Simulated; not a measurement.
According to LDA (plane waves, PAW), Li in the bcc (W type) structure (Im-3m) relaxes to a = 3.362 Å.

Electronic character: metallic (no gap).

Measured, for comparison: a (Å) 3.449 [static lattice; 0 K; as given in Gábor I. Csonka, John P. Perdew, Adrienn Ruzsinszky et al., Physical Review B (2009), arXiv:0903.4037] against 3.362. The calculation is for a static lattice.

Symmetry was held in the LDA relaxation.

Potentials: the later of the program's two PAW sets.
